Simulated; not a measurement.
**CHB (triplet): correlated methods under varied settings at distance B1–C2 = 1.729 Å**

Aim: run CHB (triplet) at one geometry under a spread of methods and options, and see what each costs and gives.

Computed with an electronic-structure code, Gaussian basis. Level: the settings change from run to run.

18 further runs of the same task are left out: 15 that didn't finish, 3 set aside as unsound or not needed.

### 1 The system

The geometry derives from a PBE0/def2-TZVP stationary point (not a proven minimum). One bond is set to the value named and the two fragments are kept rigid.

3 atoms, charge 0, spin multiplicity 3.

Atoms are counted from 1 here; the program's logs count them from 0.

Bond lengths: B1–C2 1.729 Å, B1–H3 1.179 Å. Angles: C2–B1–H3 180.0°.

### 2 CCSD(T) on UHF/6-31G

File in.yaml:

```yaml
crystal:
  periodic: [false, false, false]
  atoms:
    - {symbol: B, position_ang: [0.000000, 0.000000, 0.183429]}
    - {symbol: C, position_ang: [0.000000, 0.000000, -1.545571]}
    - {symbol: H, position_ang: [0.000000, 0.000000, 1.362141]}
basis:
  gaussian: {orbitals: 6-31G}
magnetization: {spin_polarized: true, initial_magnetization: 2}
correlation: {method: ccsd_t, electrons: outside_noble_gas, diis_vectors: 4}
scf: {lower_state_search: off}
```

On the command line:

```bash
dft run in.yaml --threads 1 --pin off --events-out ev --progress --plain --max-ram 2393MiB
```

Output:

```text
Functional definition: HF
  name "HF"
  cite "Fock, Z. Phys. 61, 126 (1930) doi:10.1007/BF01340294"
  parent pbe
  exchange = exact_x
  correlation = 0
these checks for a lower state are left out or cut short: stability, starts, cluster_reference, orbital_swaps, neighbouring_geometries, increment
285 factors; integrals over basis functions are off by at most 2.4e-4 eV
mean field evaluation 1: about -1710.2245 eV, gradient 9.7e0 eV
mean field evaluation 2: about -1710.2260 eV, gradient 9.7e0 eV
mean field evaluation 4: about -1711.0384 eV, gradient 1.4e0 eV
mean field evaluation 8: about -1711.0683 eV, gradient 9.0e-3 eV
mean field -1711.06827921 eV, -62.8805994574 hartree, gradient 1.9e-6 eV, S^2 2.007645; 0 other end points of the search recorded, 0 dependent functions left out
2 core orbitals not correlated: weight in the atoms' cores, before any rotation towards them, 1.000 or more for the frozen orbitals, at most 0.000 for the correlated occupied ones
reference -1711.06827921 eV, -62.8805994574 hartree; 5, 3 occupied and 13, 15 virtual orbitals, 285 factors
second order -2.91017238 eV of doubles, -0.00000000 eV of singles
cycle   1  -3.29569148 eV  change   -3.9e-1 eV  update   8.1e-2
cycle   2  -3.54694603 eV  change   -2.5e-1 eV  update   3.7e-2
cycle   3  -3.59398116 eV  change   -4.7e-2 eV  update   1.6e-2
cycle   4  -3.59123790 eV  change    2.7e-3 eV  update   6.7e-3
cycle   5  -3.59076830 eV  change    4.7e-4 eV  update   2.4e-3
cycle   6  -3.59103138 eV  change   -2.6e-4 eV  update   9.3e-4
cycle   7  -3.59092337 eV  change    1.1e-4 eV  update   3.3e-4
cycle   8  -3.59098961 eV  change   -6.6e-5 eV  update   1.2e-4
cycle   9  -3.59108996 eV  change   -1.0e-4 eV  update   5.3e-5
cycle  10  -3.59111239 eV  change   -2.2e-5 eV  update   2.1e-5
cycle  11  -3.59111962 eV  change   -7.2e-6 eV  update   1.1e-5
cycle  12  -3.59111504 eV  change    4.6e-6 eV  update   5.7e-6
perturbative correction -0.14465327 eV, -0.0053159094 hartree
Total energy: -1714.80404752 eV, -63.0178864103 hartree
Checks for a lower state left out: stability, starts, cluster_reference, orbital_swaps, neighbouring_geometries, increment
```

Wall time 0.27 s (1 thread of Arm Neoverse V1, shared host).

From the report: ⟨S²⟩ of the determinant 2.008 (pure triplet: 2.00); correlation -3.7358 eV; T1 0.034; largest double amplitude 0.13.

### 3 CCSD on ROHF/6-31G

File in.yaml:

```yaml
crystal:
  periodic: [false, false, false]
  atoms:
    - {symbol: B, position_ang: [0.000000, 0.000000, 0.183429]}
    - {symbol: C, position_ang: [0.000000, 0.000000, -1.545571]}
    - {symbol: H, position_ang: [0.000000, 0.000000, 1.362141]}
basis:
  gaussian: {orbitals: 6-31G, fitting: {mean_field: def2-universal-jkfit}}
magnetization: {spin_polarized: false, initial_magnetization: 2}
correlation: {method: ccsd, electrons: outside_noble_gas, diis_vectors: 2}
output: {forces: true}
```

Launched as before.

Output:

```text
Functional definition: HF
  name "HF"
  cite "Fock, Z. Phys. 61, 126 (1930) doi:10.1007/BF01340294"
  parent pbe
  exchange = exact_x
  correlation = 0
168 factors; integrals over basis functions are off by at most 3.8e-2 eV
mean field evaluation 1: about -1710.3761 eV, gradient 1.1e1 eV
mean field evaluation 2: about -1710.8362 eV, gradient 5.6e0 eV
mean field evaluation 4: about -1711.0146 eV, gradient 2.8e-1 eV
mean field evaluation 8: about -1711.0152 eV, gradient 7.3e-7 eV
mean field evaluation 16: about -1711.0041 eV, gradient 2.1e-1 eV
mean field evaluation 32: about -1709.5468 eV, gradient 2.3e-3 eV
mean field evaluation 64: about -1708.6063 eV, gradient 3.6e0 eV
mean field -1711.01515978 eV, -62.8786473541 hartree, gradient 7.3e-7 eV, S^2 2.000000; 4 other end points of the search recorded, 0 dependent functions left out
mean field evaluation 96: about -1710.8846 eV, gradient 2.1e0 eV
determinant -1711.01515978 eV, -62.8786473541 hartree, with singles and doubles -1714.65627712 eV, -63.0124559482 hartree
determinant -1709.54683400 eV, -62.8246873769 hartree, with singles and doubles -1713.85827616 eV, -62.9831299541 hartree
determinant -1708.67642907 eV, -62.7927005858 hartree, with singles and doubles -1711.56413996 eV, -62.8988220037 hartree
2 core orbitals not correlated: weight in the atoms' cores, before any rotation towards them, 1.000 or more for the frozen orbitals, at most 0.000 for the correlated occupied ones
reference -1711.01515978 eV, -62.8786473541 hartree; 5, 3 occupied and 13, 15 virtual orbitals, 168 factors
second order -2.91185677 eV of doubles, -0.02896232 eV of singles
cycle   1  -3.64135296 eV  change   -2.4e-4 eV  update   9.2e-4
cycle   2  -3.64135972 eV  change   -6.8e-6 eV  update   5.3e-4
cycle   3  -3.64138116 eV  change   -2.1e-5 eV  update   2.9e-4
cycle   4  -3.64137015 eV  change    1.1e-5 eV  update   8.4e-5
cycle   5  -3.64147005 eV  change   -1.0e-4 eV  update   4.4e-5
cycle   6  -3.64149585 eV  change   -2.6e-5 eV  update   1.4e-5
cycle   7  -3.64151370 eV  change   -1.8e-5 eV  update   6.5e-6
cycle   8  -3.64152260 eV  change   -8.9e-6 eV  update   3.9e-6
cycle   9  -3.64152228 eV  change    3.3e-7 eV  update   1.9e-6
cycle  10  -3.64152028 eV  change    2.0e-6 eV  update   1.3e-6
cycle  11  -3.64151982 eV  change    4.6e-7 eV  update   4.6e-7
cycle  12  -3.64151920 eV  change    6.2e-7 eV  update   2.2e-7
cycle  13  -3.64151909 eV  change    1.0e-7 eV  update   1.3e-7
the calculation of the forces begins
Total energy: -1714.65667887 eV, -63.0124707124 hartree
Atom 0 at     0.000000     0.000000     0.183429 Å, force     0.000000     0.000000    -4.986902 eV/Å
Atom 1 at     0.000000     0.000000    -1.545571 Å, force     0.000000    -0.000000     4.535183 eV/Å
Atom 2 at     0.000000     0.000000     1.362141 Å, force    -0.000000    -0.000000     0.451718 eV/Å
Dipole moment:    -0.000000     0.000000     0.510730 e Å
```

Run time: 0.48 s. Hardware: 1 thread of Arm Neoverse V1, shared host.

From the report: correlation -3.6415 eV; T1 0.037; largest double amplitude 0.13.

### 4 MRCISD+Q(relaxed)(8,5)/cc-pVDZ

File in.yaml:

```yaml
crystal:
  periodic: [false, false, false]
  atoms:
    - {symbol: B, position_ang: [0.000000, 0.000000, 0.183429]}
    - {symbol: C, position_ang: [0.000000, 0.000000, -1.545571]}
    - {symbol: H, position_ang: [0.000000, 0.000000, 1.362141]}
basis:
  gaussian: {orbitals: cc-pVDZ}
magnetization: {spin_polarized: false, initial_magnetization: 2}
correlation: {method: fic_mrcisd_q_relaxed, electrons: outside_noble_gas, active_space: {window: {electrons: 8, orbitals: 5}}}
```

The command is unchanged.

Output:

```text
Functional definition: HF
  name "HF"
  cite "Fock, Z. Phys. 61, 126 (1930) doi:10.1007/BF01340294"
  parent pbe
  exchange = exact_x
  correlation = 0
310 factors; integrals over basis functions are off by at most 8.8e-4 eV
mean field evaluation 1: about -1711.1297 eV, gradient 1.1e1 eV
mean field evaluation 2: about -1711.1305 eV, gradient 1.1e1 eV
mean field evaluation 4: about -1711.8095 eV, gradient 3.0e0 eV
mean field evaluation 8: about -1711.8492 eV, gradient 5.9e-4 eV
mean field evaluation 16: about -1710.7605 eV, gradient 6.1e0 eV
mean field -1711.84922340 eV, -62.9092986270 hartree, gradient 2.5e-6 eV, S^2 2.000000; 2 other end points of the search recorded, 0 dependent functions left out
reference -1711.84922340 eV, -62.9092986270 hartree; 7, 5 occupied and 26, 28 virtual orbitals, 310 factors
state -1711.84922340 eV, -62.9092986270 hartree
contracted CI cycle   1: correlation 0.00000000 eV, 0.0000000000 hartree, residual 1.68e1 eV
contracted CI cycle   2: correlation -4.70998591 eV, -0.1730887896 hartree, residual 2.92e0 eV
contracted CI cycle   3: correlation -4.90776727 eV, -0.1803571204 hartree, residual 8.41e-1 eV
contracted CI cycle   4: correlation -4.92434620 eV, -0.1809663849 hartree, residual 2.68e-1 eV
contracted CI cycle   5: correlation -4.92624653 eV, -0.1810362210 hartree, residual 1.05e-1 eV
contracted CI cycle   6: correlation -4.92650529 eV, -0.1810457302 hartree, residual 3.47e-2 eV
contracted CI cycle   7: correlation -4.92653336 eV, -0.1810467616 hartree, residual 1.16e-2 eV
contracted CI cycle   8: correlation -4.92653707 eV, -0.1810468979 hartree, residual 4.64e-3 eV
contracted CI cycle   9: correlation -4.92653758 eV, -0.1810469166 hartree, residual 1.47e-3 eV
contracted CI cycle  10: correlation -4.92653762 eV, -0.1810469184 hartree, residual 4.22e-4 eV
state -1711.84922340 eV, -62.9092986270 hartree; corrected -1717.32816651 eV, -63.1106460726 hartree
Total energy: -1717.32816651 eV, -63.1106460726 hartree
```

Run time: 0.57 s. Hardware: 1 thread of Arm Neoverse V1, shared host.

From the report: 2 determinants; active occupations 2.00, 2.00, 2.00, 1.00, 1.00.

### 5 MRCISD+Q(relaxed)(2,4)/def2-SVP

File in.yaml:

```yaml
crystal:
  periodic: [false, false, false]
  atoms:
    - {symbol: B, position_ang: [0.000000, 0.000000, 0.183429]}
    - {symbol: C, position_ang: [0.000000, 0.000000, -1.545571]}
    - {symbol: H, position_ang: [0.000000, 0.000000, 1.362141]}
basis:
  gaussian: {orbitals: def2-SVP}
magnetization: {spin_polarized: false, initial_magnetization: 2}
correlation: {method: fic_mrcisd_q_relaxed, electrons: outside_noble_gas, active_space: {window: {electrons: 2, orbitals: 4}}}
```

The command is unchanged.

Output:

```text
Functional definition: HF
  name "HF"
  cite "Fock, Z. Phys. 61, 126 (1930) doi:10.1007/BF01340294"
  parent pbe
  exchange = exact_x
  correlation = 0
343 factors; integrals over basis functions are off by at most 7.9e-4 eV
mean field evaluation 1: about -1709.3833 eV, gradient 1.2e1 eV
mean field evaluation 2: about -1709.3848 eV, gradient 1.2e1 eV
mean field evaluation 4: about -1710.0616 eV, gradient 3.2e0 eV
mean field evaluation 8: about -1710.1068 eV, gradient 5.3e-4 eV
mean field evaluation 16: about -1710.1063 eV, gradient 9.2e-2 eV
mean field -1710.10675528 eV, -62.8452641047 hartree, gradient 2.3e-6 eV, S^2 2.000000; 2 other end points of the search recorded, 0 dependent functions left out
reference -1710.10675528 eV, -62.8452641047 hartree; 7, 5 occupied and 26, 28 virtual orbitals, 343 factors
state -1710.63361796 eV, -62.8646259511 hartree
contracted CI cycle   1: correlation 0.00000000 eV, 0.0000000000 hartree, residual 1.66e1 eV
contracted CI cycle   2: correlation -4.23217355 eV, -0.1555295092 hartree, residual 3.15e0 eV
contracted CI cycle   3: correlation -4.42246297 eV, -0.1625225164 hartree, residual 1.39e0 eV
contracted CI cycle   4: correlation -4.46685434 eV, -0.1641538691 hartree, residual 5.61e-1 eV
contracted CI cycle   5: correlation -4.47407078 eV, -0.1644190684 hartree, residual 1.86e-1 eV
contracted CI cycle   6: correlation -4.47485474 eV, -0.1644478786 hartree, residual 7.45e-2 eV
contracted CI cycle   7: correlation -4.47498119 eV, -0.1644525255 hartree, residual 3.87e-2 eV
contracted CI cycle   8: correlation -4.47501673 eV, -0.1644538316 hartree, residual 2.16e-2 eV
contracted CI cycle   9: correlation -4.47502862 eV, -0.1644542684 hartree, residual 1.02e-2 eV
contracted CI cycle  10: correlation -4.47503083 eV, -0.1644543499 hartree, residual 3.69e-3 eV
contracted CI cycle  11: correlation -4.47503109 eV, -0.1644543592 hartree, residual 1.21e-3 eV
state -1710.63361796 eV, -62.8646259511 hartree; corrected -1715.53195873 eV, -63.0446366541 hartree
Total energy: -1715.53195873 eV, -63.0446366541 hartree
```

Run time: 0.57 s. Hardware: 1 thread of Arm Neoverse V1, shared host.

From the report: 8 determinants; active occupations 0.95, 0.95, 0.05, 0.05.

### 6 NEVPT2(6,8)/6-31G

File in.yaml:

```yaml
crystal:
  periodic: [false, false, false]
  atoms:
    - {symbol: B, position_ang: [0.000000, 0.000000, 0.183429]}
    - {symbol: C, position_ang: [0.000000, 0.000000, -1.545571]}
    - {symbol: H, position_ang: [0.000000, 0.000000, 1.362141]}
basis:
  gaussian: {orbitals: 6-31G}
magnetization: {spin_polarized: false, initial_magnetization: 2}
correlation: {method: sc_nevpt2, electrons: all, active_space: {window: {electrons: 6, orbitals: 8}}}
```

Same command.

Output:

```text
Functional definition: HF
  name "HF"
  cite "Fock, Z. Phys. 61, 126 (1930) doi:10.1007/BF01340294"
  parent pbe
  exchange = exact_x
  correlation = 0
285 factors; integrals over basis functions are off by at most 2.4e-4 eV
mean field evaluation 1: about -1710.3749 eV, gradient 1.1e1 eV
mean field evaluation 2: about -1710.3762 eV, gradient 1.1e1 eV
mean field evaluation 4: about -1710.9744 eV, gradient 3.2e0 eV
mean field evaluation 8: about -1711.0162 eV, gradient 5.7e-4 eV
mean field evaluation 16: about -1711.0148 eV, gradient 1.2e-1 eV
mean field -1711.01619429 eV, -62.8786853716 hartree, gradient 1.4e-6 eV, S^2 2.000000; 2 other end points of the search recorded, 0 dependent functions left out
reference -1711.01619429 eV, -62.8786853716 hartree; 7, 5 occupied and 13, 15 virtual orbitals, 285 factors
state -1713.33381265 eV, -62.9638562754 hartree
state -1713.33381265 eV, -62.9638562754 hartree; corrected -1714.38388343 eV, -63.0024456649 hartree
Total energy: -1714.38388343 eV, -63.0024456649 hartree
```

Run time: 3.3 s. Hardware: 1 thread of Arm Neoverse V1, shared host.

From the report: 776 determinants; active occupations 1.97, 1.94, 0.96, 0.96, 0.05, 0.04, 0.04, 0.02.

### 7 The runs in one table

Where basis and cores are those of an earlier FCI/6-31G run (-1714.8632 eV), and the state is the same kind, the miss against it is given.

```tsv
level	correlated	functions	energy (eV)	from FCI (meV)	time
CCSD(T) on UHF/6-31G	outside noble gas	20	-1714.8040	59.2	0.27 s
CCSD on ROHF/6-31G	outside noble gas	20	-1714.6567	206.5	0.48 s
MRCISD+Q(relaxed)(8,5)/cc-pVDZ	outside noble gas	33	-1717.3282		0.57 s
MRCISD+Q(relaxed)(2,4)/def2-SVP	outside noble gas	33	-1715.5320		0.57 s
NEVPT2(6,8)/6-31G	all	20	-1714.3839		3.3 s
```

### 8 What came out

```
quantity                         value
    runs                             5
quickest  CCSD(T) on UHF/6-31G, 0.27 s
 slowest      NEVPT2(6,8)/6-31G, 3.3 s
```

Total energies in different bases, with other cores or another treatment of relativity can't be set against each other. NEVPT2(6,8)/6-31G took 12 times as long as CCSD(T) on UHF/6-31G; the jobs differ in more than the method. Among the correlated runs with a miss given, it spans +59 to +207 meV.
